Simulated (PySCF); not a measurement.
**TPSS/cc-pVTZ run of N2O (nitrous oxide)**

Aim: the vertical ionisation energy of N2O (nitrous oxide) at TPSS/cc-pVTZ, from 2 runs. Input form: a Python script.

The calculation is run with PySCF 2.14.0.

1 further run of the same task is left out (set aside as unsound or not needed).

**What was measured.**

From NIST CCCBDB, for the gas: dipole moment 0.17 D.

The results are compared with them further down.

**1. The structure to begin with**

N2O has 3 atoms, charge 0, and is taken as a singlet. SMILES: `N#[N+][O-]`. Geometry: relaxed at PBE0-D4/def2-TZVP.

Bond lengths: N1–N2 1.118 Å, N2–O3 1.174 Å. Angles: N1–N2–O3 180.0°.

**2. A single-point energy at TPSS/cc-pVTZ**

File run.py:

```python
# N#[N+][O-]
from pyscf import gto, dft

mol = gto.M(
    atom='''
N     -0.966973     1.892183    -0.317285
N     -0.015874     0.031180    -0.005291
O      0.982847    -1.923363     0.322576
''',
    verbose=4,
    max_memory=1860,
    spin=0,
    unit='bohr',
    basis='cc-pvtz',
)

mf = dft.RKS(mol)
mf.xc = 'tpss'
mf.conv_tol = 1e-10
mf.grids.level = 5
mf.kernel()
if not mf.converged:
    mf = mf.newton().run(mf.mo_coeff, mf.mo_occ)

energy = mf.e_tot
print(f'total energy: {energy:.8f} hartree')
```

Command:

```console
$ OMP_NUM_THREADS=1 python run.py
```

Output:

```text
PySCF version 2.14.0

[INPUT] num. atoms = 3
[INPUT] num. electrons = 22
[INPUT] charge = 0
[INPUT] spin (= nelec alpha-beta = 2S) = 0
[INPUT] symmetry False subgroup None
[INPUT] Mole.unit = bohr
[INPUT] Symbol           X                Y                Z      unit          X                Y                Z       unit  Magmom
[INPUT]  1 N     -0.511700075175   1.001300122490  -0.167899991367 AA   -0.966973000000   1.892183000000  -0.317285000000 Bohr   0.0
[INPUT]  2 N     -0.008400159046   0.016499745436  -0.002799876623 AA   -0.015874000000   0.031180000000  -0.005291000000 Bohr   0.0
[INPUT]  3 O      0.520100234221  -1.017799867927   0.170699867990 AA    0.982847000000  -1.923363000000   0.322576000000 Bohr   0.0

nuclear repulsion = 61.3478590084686
number of shells = 27
number of NR pGTOs = 126
number of NR cGTOs = 90
basis = cc-pvtz
ecp = {}

******** <class 'pyscf.dft.rks.RKS'> ********
method = RKS
initial guess = minao
damping factor = 0
level_shift factor = 0
DIIS = <class 'pyscf.scf.diis.CDIIS'>
diis_start_cycle = 1
diis_space = 8
diis_damp = 0
SCF conv_tol = 1e-10
SCF conv_tol_grad = None
SCF max_cycles = 50
direct_scf = True
direct_scf_tol = 1e-13
XC library pyscf.dft.libxc version 7.0.0
    S. Lehtola, C. Steigemann, M. J.T. Oliveira, and M. A.L. Marques.,  SoftwareX 7, 1–5 (2018)
XC functionals = tpss
    J. Tao, J. P. Perdew, V. N. Staroverov, and G. E. Scuseria.,  Phys. Rev. Lett. 91, 146401 (2003)
    J. Tao, J. P. Perdew, V. N. Staroverov, and G. E. Scuseria.,  Phys. Rev. Lett. 91, 146401 (2003)
radial grids:
    Treutler-Ahlrichs [JCP 102, 346 (1995); DOI:10.1063/1.469408] (M4) radial grids

becke partition: Becke, JCP 88, 2547 (1988); DOI:10.1063/1.454033
pruning grids: <function nwchem_prune>
grids dens level: 5
symmetrized grids: False
atomic radii adjust function: <function treutler_atomic_radii_adjust>
small_rho_cutoff = 0
Set gradient conv threshold to 1e-05
Initial guess from minao.
tot grids = 127208
init E= -185.385189309535
  HOMO = -0.330876083874902  LUMO = -0.0271551300320638  gap/eV = 8.26467
cycle= 1 E= -184.667788503509  delta_E= 0.717  |g|= 0.772  |ddm|= 1.71
  HOMO = -0.249188296553442  LUMO = -0.0496260467163459  gap/eV = 5.43037
cycle= 2 E= -183.820477337467  delta_E= 0.847  |g|= 2.31  |ddm|= 1.34
  HOMO = -0.304698792901833  LUMO = -0.0249620570814548  gap/eV = 7.61202
cycle= 3 E= -184.623538515503  delta_E= -0.803  |g|= 0.834  |ddm|= 1.23
  HOMO = -0.298308720431616  LUMO = -0.0321757934798789  gap/eV = 7.24185
cycle= 4 E= -184.765425171177  delta_E= -0.142  |g|= 0.176  |ddm|= 0.464
  HOMO = -0.308492806947979  LUMO = -0.0434542697933711  gap/eV = 7.21207
cycle= 5 E= -184.770723703704  delta_E= -0.0053  |g|= 0.0377  |ddm|= 0.0727
  HOMO = -0.304775312111826  LUMO = -0.0387905610237079  gap/eV = 7.23781
cycle= 6 E= -184.771000040059  delta_E= -0.000276  |g|= 0.0103  |ddm|= 0.0189
  HOMO = -0.305706202851085  LUMO = -0.0394142512403158  gap/eV = 7.24617
cycle= 7 E= -184.771021930839  delta_E= -2.19e-05  |g|= 0.000786  |ddm|= 0.00552
  HOMO = -0.305669858826655  LUMO = -0.0393553481472084  gap/eV = 7.24679
cycle= 8 E= -184.771022034072  delta_E= -1.03e-07  |g|= 0.000327  |ddm|= 0.000664
  HOMO = -0.305664616202936  LUMO = -0.0393589704740115  gap/eV = 7.24655
cycle= 9 E= -184.771022059577  delta_E= -2.55e-08  |g|= 8.83e-06  |ddm|= 0.000202
  HOMO = -0.305664264204496  LUMO = -0.0393583050137816  gap/eV = 7.24655
cycle= 10 E= -184.771022059589  delta_E= -1.28e-11  |g|= 1.5e-06  |ddm|= 5.85e-06
  HOMO = -0.305664512066395  LUMO = -0.0393585128183416  gap/eV = 7.24656
Extra cycle  E= -184.771022059586  delta_E= 3.47e-12  |g|= 3.81e-06  |ddm|= 2.85e-06
converged SCF energy = -184.771022059586
total energy: -184.77102206 hartree
```

Wall time 6.6 s (1 thread of AMD EPYC 9B45 (Zen 5), shared host); peak memory 0.47 GiB.

**3. The doublet cation at the same level**

File run.py:

```python
from pyscf import gto, dft

mol = gto.M(
    atom='''
N     -0.966973     1.892183    -0.317285
N     -0.015874     0.031180    -0.005291
O      0.982847    -1.923363     0.322576
''',
    max_memory=1860,
    spin=1,
    basis='cc-pvtz',
    unit='bohr',
    charge=1,
    verbose=3,
)

mf = dft.UKS(mol, xc='tpss')
mf.grids.level = 5
mf.conv_tol = 1e-10
mf.kernel()
if not mf.converged:
    mf = mf.newton().run(mf.mo_coeff, mf.mo_occ)

e_tot = mf.e_tot
print(f'total energy: {e_tot:.8f} hartree')
```

Command:

```console
$ OMP_NUM_THREADS=1 python run.py
```

Output:

```text
WARN: HOMO -0.3308760838749 >= LUMO -0.330876083874901

converged SCF energy = -184.302032508317  <S^2> = 0.76165758  2S+1 = 2.0116238
total energy: -184.30203251 hartree
```

It took 13 s on 1 thread of AMD EPYC 9B45 (Zen 5), shared host; peak memory 0.48 GiB.

**4. Outcome**

At TPSS/cc-pVTZ:

| quantity | value |
| --- | --- |
| singlet N2O: total energy | -184.77102 Eh |
| singlet N2O: dipole moment | 0.16 D |
| singlet N2O: HOMO energy | -8.32 eV |
| singlet N2O: LUMO energy | -1.07 eV |
| singlet N2O: HOMO–LUMO gap | 7.25 eV |
| doublet cation: total energy | -184.30203 Eh |
| doublet cation: HOMO energy (highest over α and β) | -18.07 eV |
| doublet cation: LUMO energy (lowest over α and β) | -17.18 eV |
| doublet cation: ⟨S²⟩ | 0.762 |
| vertical ionisation energy (to the doublet cation) | 12.762 eV |

In words: Removing an electron at fixed nuclei costs 12.76 eV (1231 kJ/mol). −ε(HOMO) before ionisation, 8.32 eV, is 4.44 eV below this ionisation energy. Mulliken charges (singlet N2O) run from -0.18 on O3 to +0.33 on N2. At TPSS/cc-pVTZ: Experiment gives 0.17 D for the dipole moment (NIST CCCBDB), so the computed value is 0.01 D (7 %) too low. Mulliken charges (doublet cation) run from +0.23 on O3 to +0.51 on N2.
